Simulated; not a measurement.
# BCl (triplet): PBE, BLYP, r2SCAN, B97M-V, PBE0, B3LYP over vertical spin and charge gaps, def2-QZVPP

Aim: run BCl (triplet) with these functionals over vertical spin and charge gaps, and hold them against the top wave-function level at the same points.

Method: def2-QZVPP, all electrons in the functionals; program: unnamed code, Gaussian basis.

The runs, in order: PBE, BLYP, r2SCAN, B97M-V, PBE0, B3LYP, at charge 0, triplet; charge 0, singlet; charge 0, quintet; charge 1, doublet; charge 1, quartet.

2 further runs of the same task are left out: 2 set aside as unsound or not needed.

**1. The system**

The geometry is a PBE0/def2-TZVP stationary point (not a proven minimum).

2 atoms, charge 0, spin multiplicity 3.

Atoms are counted from 1 here; the program's logs count them from 0.

Bond lengths: B1–Cl2 1.697 Å.

Coordinates:

```xyz
2
BCl
B     0.0000    0.0000    0.0000
Cl    0.0000    0.0000    1.6966
```

No dispersion term is added; B97M-V holds VV10 nonlocal correlation. B3LYP takes the VWN-RPA correlation.

The geometry shown and the zero of energy belong to the point charge 0, triplet. The yardstick, UCCSD(T), and other wave-function levels (R restricted, U unrestricted, valence and pair active spaces) come from earlier runs.

**2. PBE, charge 0, triplet**

Contents of in.yaml:

```yaml
crystal:
  periodic: [false, false, false]
  atoms:
    - {symbol: B, position_ang: [0.000000, 0.000000, 0.000000]}
    - {symbol: Cl, position_ang: [0.000000, 0.000000, 1.696600]}
basis:
  gaussian: {orbitals: "def2-QZVPP.json"}
magnetization: {spin_polarized: true, initial_magnetization: 2}
hamiltonian: {xc: {name: PBE}}
output: {orbitals: {seedname: orbitals}}
```

Run with:

```sh
> dft run in.yaml --threads 1 --pin off --events-out ev --progress --plain --max-ram 2393MiB
```

Log (excerpt; [...] marks lines left out):

```text
Functional definition: PBE
  name "PBE"
  cite "Perdew, Burke & Ernzerhof, Phys. Rev. Lett. 77, 3865 (1996) doi:10.1103/PhysRevLett.77.3865"
  parent pbe
[...]
523 factors; their error is unknown
[...]
mean field -13189.57264548 eV, -484.7078545079 hartree, gradient 3.7e-5 eV, S^2 2.005979; 1 other end points of the search recorded, 0 dependent functions left out
reference -13189.57268308 eV, -484.7078558896 hartree; 12, 10 occupied and 115, 117 virtual orbitals, 523 factors
Total energy: -13189.57268308 eV, -484.7078558896 hartree
```

It took 2.7 s on 1 thread of Arm Neoverse V1, shared host.

From the report: ⟨S²⟩ of the determinant 2.006 (pure triplet: 2.00).

**3. PBE, charge 0, singlet**

Changes to in.yaml since step 2:

```diff
@@ -7,3 +7,3 @@
   gaussian: {orbitals: "def2-QZVPP.json"}
-magnetization: {spin_polarized: true, initial_magnetization: 2}
+magnetization: {spin_polarized: true, initial_magnetization: 0}
 hamiltonian: {xc: {name: PBE}}
```

Same command.

Log (excerpt; [...] marks lines left out):

```text
Functional definition: PBE
  name "PBE"
  cite "Perdew, Burke & Ernzerhof, Phys. Rev. Lett. 77, 3865 (1996) doi:10.1103/PhysRevLett.77.3865"
  parent pbe
[...]
523 factors; their error is unknown
[...]
mean field -13191.74210522 eV, -484.7875806829 hartree, gradient 2.4e-5 eV, S^2 0.000000; 1 other end points of the search recorded, 0 dependent functions left out
reference -13191.74213353 eV, -484.7875817233 hartree; 11, 11 occupied and 116, 116 virtual orbitals, 523 factors
Total energy: -13191.74213353 eV, -484.7875817233 hartree
```

Run time: 2.6 s. Hardware: 1 thread of Arm Neoverse V1, shared host.

From the report: ⟨S²⟩ of the determinant 0.000 (pure singlet: 0.00).

From charge 0, triplet: -209.3 kJ/mol.

**4. PBE, charge 0, quintet**

Changes to in.yaml since step 3:

```diff
@@ -7,3 +7,3 @@
   gaussian: {orbitals: "def2-QZVPP.json"}
-magnetization: {spin_polarized: true, initial_magnetization: 0}
+magnetization: {spin_polarized: true, initial_magnetization: 4}
 hamiltonian: {xc: {name: PBE}}
```

The command is unchanged.

Log (excerpt; [...] marks lines left out):

```text
Functional definition: PBE
  name "PBE"
  cite "Perdew, Burke & Ernzerhof, Phys. Rev. Lett. 77, 3865 (1996) doi:10.1103/PhysRevLett.77.3865"
  parent pbe
[...]
523 factors; their error is unknown
[...]
mean field -13183.62599378 eV, -484.4893190889 hartree, gradient 7.8e-6 eV, S^2 6.004361; 1 other end points of the search recorded, 0 dependent functions left out
reference -13183.62603205 eV, -484.4893204950 hartree; 13, 9 occupied and 114, 118 virtual orbitals, 523 factors
Total energy: -13183.62603205 eV, -484.4893204950 hartree
```

Run time: 2.8 s. Hardware: 1 thread of Arm Neoverse V1, shared host.

From the report: ⟨S²⟩ of the determinant 6.004 (pure quintet: 6.00).

From charge 0, triplet: +573.8 kJ/mol.

**5. PBE, charge 1, doublet**

Changes to in.yaml since step 4:

```diff
@@ -7,3 +7,4 @@
   gaussian: {orbitals: "def2-QZVPP.json"}
-magnetization: {spin_polarized: true, initial_magnetization: 4}
+total_charge: 1
+magnetization: {spin_polarized: true, initial_magnetization: 1}
 hamiltonian: {xc: {name: PBE}}
```

The command is unchanged.

Log (excerpt; [...] marks lines left out):

```text
Functional definition: PBE
  name "PBE"
  cite "Perdew, Burke & Ernzerhof, Phys. Rev. Lett. 77, 3865 (1996) doi:10.1103/PhysRevLett.77.3865"
  parent pbe
[...]
523 factors; their error is unknown
[...]
mean field -13181.94840764 eV, -484.4276689353 hartree, gradient 2.5e-5 eV, S^2 0.759515; 0 other end points of the search recorded, 0 dependent functions left out
reference -13181.94844153 eV, -484.4276701806 hartree; 11, 10 occupied and 116, 117 virtual orbitals, 523 factors
Total energy: -13181.94844153 eV, -484.4276701806 hartree
```

Run time: 2.1 s. Hardware: 1 thread of Arm Neoverse V1, shared host.

From the report: ⟨S²⟩ of the determinant 0.760 (pure doublet: 0.75).

From charge 0, triplet: +735.6 kJ/mol.

**6. PBE, charge 1, quartet**

Changes to in.yaml since step 5:

```diff
@@ -8,3 +8,3 @@
 total_charge: 1
-magnetization: {spin_polarized: true, initial_magnetization: 1}
+magnetization: {spin_polarized: true, initial_magnetization: 3}
 hamiltonian: {xc: {name: PBE}}
```

The command is unchanged.

Log (excerpt; [...] marks lines left out):

```text
Functional definition: PBE
  name "PBE"
  cite "Perdew, Burke & Ernzerhof, Phys. Rev. Lett. 77, 3865 (1996) doi:10.1103/PhysRevLett.77.3865"
  parent pbe
[...]
523 factors; their error is unknown
[...]
mean field -13176.51615236 eV, -484.2280372357 hartree, gradient 7.4e-6 eV, S^2 3.755231; 7 other end points of the search recorded, 0 dependent functions left out
reference -13176.51619320 eV, -484.2280387367 hartree; 12, 9 occupied and 115, 118 virtual orbitals, 523 factors
Total energy: -13176.51619320 eV, -484.2280387367 hartree
```

Wall time 11 s (1 thread of Arm Neoverse V1, shared host).

From the report: ⟨S²⟩ of the determinant 3.755 (pure quartet: 3.75).

From charge 0, triplet: +1259.8 kJ/mol.

**7. BLYP, charge 0, triplet**

Contents of in.yaml:

```yaml
crystal:
  periodic: [false, false, false]
  atoms:
    - {symbol: B, position_ang: [0.000000, 0.000000, 0.000000]}
    - {symbol: Cl, position_ang: [0.000000, 0.000000, 1.696600]}
basis:
  gaussian: {orbitals: "def2-QZVPP.json"}
magnetization: {spin_polarized: true, initial_magnetization: 2}
hamiltonian: {xc: {name: BLYP}}
```

The command is unchanged.

Log (excerpt; [...] marks lines left out):

```text
Functional definition: BLYP
  name "BLYP"
  cite "Becke, Phys. Rev. A 38, 3098 (1988) doi:10.1103/PhysRevA.38.3098"
  cite "Lee, Yang & Parr, Phys. Rev. B 37, 785 (1988) doi:10.1103/PhysRevB.37.785"
[...]
523 factors; their error is unknown
[...]
mean field -13195.46847817 eV, -484.9245223630 hartree, gradient 7.1e-6 eV, S^2 2.003575; 1 other end points of the search recorded, 0 dependent functions left out
reference -13195.46873046 eV, -484.9245316345 hartree; 12, 10 occupied and 115, 117 virtual orbitals, 523 factors
Total energy: -13195.46873046 eV, -484.9245316345 hartree
```

It took 2.8 s on 1 thread of Arm Neoverse V1, shared host.

From the report: ⟨S²⟩ of the determinant 2.004 (pure triplet: 2.00).

**8. BLYP, charge 0, singlet**

Changes to in.yaml since step 7:

```diff
@@ -7,3 +7,3 @@
   gaussian: {orbitals: "def2-QZVPP.json"}
-magnetization: {spin_polarized: true, initial_magnetization: 2}
+magnetization: {spin_polarized: true, initial_magnetization: 0}
 hamiltonian: {xc: {name: BLYP}}
```

Same command.

Log (excerpt; [...] marks lines left out):

```text
Functional definition: BLYP
  name "BLYP"
  cite "Becke, Phys. Rev. A 38, 3098 (1988) doi:10.1103/PhysRevA.38.3098"
  cite "Lee, Yang & Parr, Phys. Rev. B 37, 785 (1988) doi:10.1103/PhysRevB.37.785"
[...]
523 factors; their error is unknown
[...]
mean field -13197.82727561 eV, -485.0112065699 hartree, gradient 5.2e-6 eV, S^2 0.000000; 1 other end points of the search recorded, 0 dependent functions left out
reference -13197.82750939 eV, -485.0112151612 hartree; 11, 11 occupied and 116, 116 virtual orbitals, 523 factors
Total energy: -13197.82750939 eV, -485.0112151612 hartree
```

Run time: 2.9 s. Hardware: 1 thread of Arm Neoverse V1, shared host.

From the report: ⟨S²⟩ of the determinant 0.000 (pure singlet: 0.00).

From charge 0, triplet: -227.6 kJ/mol.

**9. BLYP, charge 0, quintet**

Changes to in.yaml since step 8:

```diff
@@ -7,3 +7,3 @@
   gaussian: {orbitals: "def2-QZVPP.json"}
-magnetization: {spin_polarized: true, initial_magnetization: 0}
+magnetization: {spin_polarized: true, initial_magnetization: 4}
 hamiltonian: {xc: {name: BLYP}}
```

Launched as before.

Log (excerpt; [...] marks lines left out):

```text
Functional definition: BLYP
  name "BLYP"
  cite "Becke, Phys. Rev. A 38, 3098 (1988) doi:10.1103/PhysRevA.38.3098"
  cite "Lee, Yang & Parr, Phys. Rev. B 37, 785 (1988) doi:10.1103/PhysRevB.37.785"
[...]
523 factors; their error is unknown
[...]
mean field -13189.31825111 eV, -484.6985056874 hartree, gradient 5.7e-6 eV, S^2 6.003547; 1 other end points of the search recorded, 0 dependent functions left out
reference -13189.31850129 eV, -484.6985148811 hartree; 13, 9 occupied and 114, 118 virtual orbitals, 523 factors
Total energy: -13189.31850129 eV, -484.6985148811 hartree
```

It took 2.9 s on 1 thread of Arm Neoverse V1, shared host.

From the report: ⟨S²⟩ of the determinant 6.004 (pure quintet: 6.00).

From charge 0, triplet: +593.4 kJ/mol.

**10. BLYP, charge 1, doublet**

Changes to in.yaml since step 9:

```diff
@@ -7,3 +7,4 @@
   gaussian: {orbitals: "def2-QZVPP.json"}
-magnetization: {spin_polarized: true, initial_magnetization: 4}
+total_charge: 1
+magnetization: {spin_polarized: true, initial_magnetization: 1}
 hamiltonian: {xc: {name: BLYP}}
```

Same command.

Log (excerpt; [...] marks lines left out):

```text
Functional definition: BLYP
  name "BLYP"
  cite "Becke, Phys. Rev. A 38, 3098 (1988) doi:10.1103/PhysRevA.38.3098"
  cite "Lee, Yang & Parr, Phys. Rev. B 37, 785 (1988) doi:10.1103/PhysRevB.37.785"
[...]
523 factors; their error is unknown
[...]
mean field -13188.06084549 eV, -484.6522968831 hartree, gradient 6.1e-5 eV, S^2 0.755977; 0 other end points of the search recorded, 0 dependent functions left out
reference -13188.06109366 eV, -484.6523060032 hartree; 11, 10 occupied and 116, 117 virtual orbitals, 523 factors
Total energy: -13188.06109366 eV, -484.6523060032 hartree
```

Run time: 2.6 s. Hardware: 1 thread of Arm Neoverse V1, shared host.

From the report: ⟨S²⟩ of the determinant 0.756 (pure doublet: 0.75).

From charge 0, triplet: +714.7 kJ/mol.

**11. BLYP, charge 1, quartet**

Changes to in.yaml since step 10:

```diff
@@ -8,3 +8,3 @@
 total_charge: 1
-magnetization: {spin_polarized: true, initial_magnetization: 1}
+magnetization: {spin_polarized: true, initial_magnetization: 3}
 hamiltonian: {xc: {name: BLYP}}
```

The command is unchanged.

Log (excerpt; [...] marks lines left out):

```text
Functional definition: BLYP
  name "BLYP"
  cite "Becke, Phys. Rev. A 38, 3098 (1988) doi:10.1103/PhysRevA.38.3098"
  cite "Lee, Yang & Parr, Phys. Rev. B 37, 785 (1988) doi:10.1103/PhysRevB.37.785"
[...]
523 factors; their error is unknown
[...]
mean field -13182.53383844 eV, -484.4491831202 hartree, gradient 3.8e-5 eV, S^2 3.753703; 7 other end points of the search recorded, 0 dependent functions left out
reference -13182.53410180 eV, -484.4491927985 hartree; 12, 9 occupied and 115, 118 virtual orbitals, 523 factors
Total energy: -13182.53410180 eV, -484.4491927985 hartree
```

It took 8 s on 1 thread of Arm Neoverse V1, shared host.

From the report: ⟨S²⟩ of the determinant 3.754 (pure quartet: 3.75).

From charge 0, triplet: +1248.0 kJ/mol.

**12. r2SCAN, charge 0, triplet**

Contents of in.yaml:

```yaml
crystal:
  periodic: [false, false, false]
  atoms:
    - {symbol: B, position_ang: [0.000000, 0.000000, 0.000000]}
    - {symbol: Cl, position_ang: [0.000000, 0.000000, 1.696600]}
basis:
  gaussian: {orbitals: "def2-QZVPP.json"}
magnetization: {spin_polarized: true, initial_magnetization: 2}
hamiltonian: {xc: {name: r2SCAN}}
```

Launched as before.

Log (excerpt; [...] marks lines left out):

```text
Functional definition: r2SCAN
  name "r2SCAN"
  cite "Furness, Kaplan, Ning, Perdew & Sun, J. Phys. Chem. Lett. 11, 8208 (2020) doi:10.1021/acs.jpclett.0c02405"
  cite "Furness, Kaplan, Ning, Perdew & Sun, J. Phys. Chem. Lett. 11, 9248 (2020) doi:10.1021/acs.jpclett.0c03077"
  parent r2scan
[...]
523 factors; their error is unknown
[...]
mean field -13194.67017551 eV, -484.8951852815 hartree, gradient 4.5e-5 eV, S^2 2.007131; 1 other end points of the search recorded, 0 dependent functions left out
reference -13194.67019030 eV, -484.8951858250 hartree; 12, 10 occupied and 115, 117 virtual orbitals, 523 factors
Total energy: -13194.67019030 eV, -484.8951858250 hartree
```

It took 7 s on 1 thread of Arm Neoverse V1, shared host.

From the report: ⟨S²⟩ of the determinant 2.007 (pure triplet: 2.00).

**13. r2SCAN, charge 0, singlet**

Changes to in.yaml since step 12:

```diff
@@ -7,3 +7,3 @@
   gaussian: {orbitals: "def2-QZVPP.json"}
-magnetization: {spin_polarized: true, initial_magnetization: 2}
+magnetization: {spin_polarized: true, initial_magnetization: 0}
 hamiltonian: {xc: {name: r2SCAN}}
```

Same command.

Log (excerpt; [...] marks lines left out):

```text
Functional definition: r2SCAN
  name "r2SCAN"
  cite "Furness, Kaplan, Ning, Perdew & Sun, J. Phys. Chem. Lett. 11, 8208 (2020) doi:10.1021/acs.jpclett.0c02405"
  cite "Furness, Kaplan, Ning, Perdew & Sun, J. Phys. Chem. Lett. 11, 9248 (2020) doi:10.1021/acs.jpclett.0c03077"
  parent r2scan
[...]
523 factors; their error is unknown
[...]
mean field -13196.56906660 eV, -484.9649682418 hartree, gradient 8.8e-6 eV, S^2 0.000000; 1 other end points of the search recorded, 0 dependent functions left out
reference -13196.56907744 eV, -484.9649686403 hartree; 11, 11 occupied and 116, 116 virtual orbitals, 523 factors
Total energy: -13196.56907744 eV, -484.9649686403 hartree
```

It took 11 s on 1 thread of Arm Neoverse V1, shared host.

From the report: ⟨S²⟩ of the determinant 0.000 (pure singlet: 0.00).

From charge 0, triplet: -183.2 kJ/mol.

**14. r2SCAN, charge 0, quintet**

Changes to in.yaml since step 13:

```diff
@@ -7,3 +7,3 @@
   gaussian: {orbitals: "def2-QZVPP.json"}
-magnetization: {spin_polarized: true, initial_magnetization: 0}
+magnetization: {spin_polarized: true, initial_magnetization: 4}
 hamiltonian: {xc: {name: r2SCAN}}
```

The command is unchanged.

Log (excerpt; [...] marks lines left out):

```text
Functional definition: r2SCAN
  name "r2SCAN"
  cite "Furness, Kaplan, Ning, Perdew & Sun, J. Phys. Chem. Lett. 11, 8208 (2020) doi:10.1021/acs.jpclett.0c02405"
  cite "Furness, Kaplan, Ning, Perdew & Sun, J. Phys. Chem. Lett. 11, 9248 (2020) doi:10.1021/acs.jpclett.0c03077"
  parent r2scan
[...]
523 factors; their error is unknown
[...]
mean field -13188.84472382 eV, -484.6811038803 hartree, gradient 3.0e-5 eV, S^2 6.008591; 1 other end points of the search recorded, 0 dependent functions left out
reference -13188.84473950 eV, -484.6811044565 hartree; 13, 9 occupied and 114, 118 virtual orbitals, 523 factors
Total energy: -13188.84473950 eV, -484.6811044565 hartree
```

It took 7 s on 1 thread of Arm Neoverse V1, shared host.

From the report: ⟨S²⟩ of the determinant 6.009 (pure quintet: 6.00).

From charge 0, triplet: +562.1 kJ/mol.

**15. r2SCAN, charge 1, doublet**

Changes to in.yaml since step 14:

```diff
@@ -7,3 +7,4 @@
   gaussian: {orbitals: "def2-QZVPP.json"}
-magnetization: {spin_polarized: true, initial_magnetization: 4}
+total_charge: 1
+magnetization: {spin_polarized: true, initial_magnetization: 1}
 hamiltonian: {xc: {name: r2SCAN}}
```

The command is unchanged.

Log (excerpt; [...] marks lines left out):

```text
Functional definition: r2SCAN
  name "r2SCAN"
  cite "Furness, Kaplan, Ning, Perdew & Sun, J. Phys. Chem. Lett. 11, 8208 (2020) doi:10.1021/acs.jpclett.0c02405"
  cite "Furness, Kaplan, Ning, Perdew & Sun, J. Phys. Chem. Lett. 11, 9248 (2020) doi:10.1021/acs.jpclett.0c03077"
  parent r2scan
[...]
523 factors; their error is unknown
[...]
mean field -13186.89736344 eV, -484.6095397064 hartree, gradient 2.1e-5 eV, S^2 0.762999; 0 other end points of the search recorded, 0 dependent functions left out
reference -13186.89737454 eV, -484.6095401141 hartree; 11, 10 occupied and 116, 117 virtual orbitals, 523 factors
Total energy: -13186.89737454 eV, -484.6095401141 hartree
```

Wall time 5.5 s (1 thread of Arm Neoverse V1, shared host).

From the report: ⟨S²⟩ of the determinant 0.763 (pure doublet: 0.75).

From charge 0, triplet: +750.0 kJ/mol.

**16. r2SCAN, charge 1, quartet**

Changes to in.yaml since step 15:

```diff
@@ -8,3 +8,3 @@
 total_charge: 1
-magnetization: {spin_polarized: true, initial_magnetization: 1}
+magnetization: {spin_polarized: true, initial_magnetization: 3}
 hamiltonian: {xc: {name: r2SCAN}}
```

Launched as before.

Log (excerpt; [...] marks lines left out):

```text
Functional definition: r2SCAN
  name "r2SCAN"
  cite "Furness, Kaplan, Ning, Perdew & Sun, J. Phys. Chem. Lett. 11, 8208 (2020) doi:10.1021/acs.jpclett.0c02405"
  cite "Furness, Kaplan, Ning, Perdew & Sun, J. Phys. Chem. Lett. 11, 9248 (2020) doi:10.1021/acs.jpclett.0c03077"
  parent r2scan
[...]
523 factors; their error is unknown
[...]
mean field -13181.67569305 eV, -484.4176468589 hartree, gradient 3.7e-5 eV, S^2 3.758892; 6 other end points of the search recorded, 0 dependent functions left out
reference -13181.67570652 eV, -484.4176473541 hartree; 12, 9 occupied and 115, 118 virtual orbitals, 523 factors
Total energy: -13181.67570652 eV, -484.4176473541 hartree
```

Run time: 24 s. Hardware: 1 thread of Arm Neoverse V1, shared host.

From the report: ⟨S²⟩ of the determinant 3.759 (pure quartet: 3.75).

From charge 0, triplet: +1253.8 kJ/mol.

**17. B97M-V, charge 0, triplet**

Contents of in.yaml:

```yaml
crystal:
  periodic: [false, false, false]
  atoms:
    - {symbol: B, position_ang: [0.000000, 0.000000, 0.000000]}
    - {symbol: Cl, position_ang: [0.000000, 0.000000, 1.696600]}
basis:
  gaussian: {orbitals: "def2-QZVPP.json"}
magnetization: {spin_polarized: true, initial_magnetization: 2}
hamiltonian: {xc: {name: B97M-V}}
```

Same command.

Log (excerpt; [...] marks lines left out):

```text
Functional definition: B97M-V
  name "B97M-V"
  cite "Mardirossian & Head-Gordon, J. Chem. Phys. 142, 074111 (2015) doi:10.1063/1.4907719"
  cite "Becke, J. Chem. Phys. 107, 8554 (1997) doi:10.1063/1.475007"
  cite "Vydrov & Van Voorhis, J. Chem. Phys. 133, 244103 (2010) doi:10.1063/1.3521275"
  # Of w^i u^j: cxij and so on, Table III.
[...]
  gx(w, u) = cx00 + cx01*u + cx02*u^2 + (cx10 + cx11*u)*w
[...]
  gos(w, u) = cos00 + cos01*u + cos03*u^3 + cos10*w + cos32*w^3*u^2
[...]
      + integral(e_c_pw_mod_opposite_spin*gos(b97_w_opposite, b97_u_opposite)) + vv10(b, c)
523 factors; their error is unknown
[...]
mean field -13192.65894284 eV, -484.8212738441 hartree, gradient 6.4e-5 eV, S^2 2.007597; 1 other end points of the search recorded, 0 dependent functions left out
reference -13192.65899536 eV, -484.8212757741 hartree; 12, 10 occupied and 115, 117 virtual orbitals, 523 factors
Total energy: -13192.65899536 eV, -484.8212757741 hartree
```

Run time: 10 s. Hardware: 1 thread of Arm Neoverse V1, shared host.

From the report: ⟨S²⟩ of the determinant 2.008 (pure triplet: 2.00).

**18. B97M-V, charge 0, singlet**

Changes to in.yaml since step 17:

```diff
@@ -7,3 +7,3 @@
   gaussian: {orbitals: "def2-QZVPP.json"}
-magnetization: {spin_polarized: true, initial_magnetization: 2}
+magnetization: {spin_polarized: true, initial_magnetization: 0}
 hamiltonian: {xc: {name: B97M-V}}
```

Same command.

Log (excerpt; [...] marks lines left out):

```text
Functional definition: B97M-V
  name "B97M-V"
  cite "Mardirossian & Head-Gordon, J. Chem. Phys. 142, 074111 (2015) doi:10.1063/1.4907719"
  cite "Becke, J. Chem. Phys. 107, 8554 (1997) doi:10.1063/1.475007"
  cite "Vydrov & Van Voorhis, J. Chem. Phys. 133, 244103 (2010) doi:10.1063/1.3521275"
  # Of w^i u^j: cxij and so on, Table III.
[...]
  gx(w, u) = cx00 + cx01*u + cx02*u^2 + (cx10 + cx11*u)*w
[...]
  gos(w, u) = cos00 + cos01*u + cos03*u^3 + cos10*w + cos32*w^3*u^2
[...]
      + integral(e_c_pw_mod_opposite_spin*gos(b97_w_opposite, b97_u_opposite)) + vv10(b, c)
523 factors; their error is unknown
[...]
mean field -13195.09427273 eV, -484.9107705667 hartree, gradient 1.2e-5 eV, S^2 0.000000; 1 other end points of the search recorded, 0 dependent functions left out
reference -13195.09431437 eV, -484.9107720971 hartree; 11, 11 occupied and 116, 116 virtual orbitals, 523 factors
Total energy: -13195.09431437 eV, -484.9107720971 hartree
```

It took 6.5 s on 1 thread of Arm Neoverse V1, shared host.

From the report: ⟨S²⟩ of the determinant 0.000 (pure singlet: 0.00).

From charge 0, triplet: -235.0 kJ/mol.

**19. B97M-V, charge 0, quintet**

Changes to in.yaml since step 18:

```diff
@@ -7,3 +7,3 @@
   gaussian: {orbitals: "def2-QZVPP.json"}
-magnetization: {spin_polarized: true, initial_magnetization: 0}
+magnetization: {spin_polarized: true, initial_magnetization: 4}
 hamiltonian: {xc: {name: B97M-V}}
```

Launched as before.

Log (excerpt; [...] marks lines left out):

```text
Functional definition: B97M-V
  name "B97M-V"
  cite "Mardirossian & Head-Gordon, J. Chem. Phys. 142, 074111 (2015) doi:10.1063/1.4907719"
  cite "Becke, J. Chem. Phys. 107, 8554 (1997) doi:10.1063/1.475007"
  cite "Vydrov & Van Voorhis, J. Chem. Phys. 133, 244103 (2010) doi:10.1063/1.3521275"
  # Of w^i u^j: cxij and so on, Table III.
[...]
  gx(w, u) = cx00 + cx01*u + cx02*u^2 + (cx10 + cx11*u)*w
[...]
  gos(w, u) = cos00 + cos01*u + cos03*u^3 + cos10*w + cos32*w^3*u^2
[...]
      + integral(e_c_pw_mod_opposite_spin*gos(b97_w_opposite, b97_u_opposite)) + vv10(b, c)
523 factors; their error is unknown
[...]
mean field -13186.56000603 eV, -484.5971420502 hartree, gradient 4.5e-5 eV, S^2 6.006309; 1 other end points of the search recorded, 0 dependent functions left out
reference -13186.56005828 eV, -484.5971439703 hartree; 13, 9 occupied and 114, 118 virtual orbitals, 523 factors
Total energy: -13186.56005828 eV, -484.5971439703 hartree
```

Wall time 12 s (1 thread of Arm Neoverse V1, shared host).

From the report: ⟨S²⟩ of the determinant 6.006 (pure quintet: 6.00).

From charge 0, triplet: +588.5 kJ/mol.

[end of part 1 of 2]
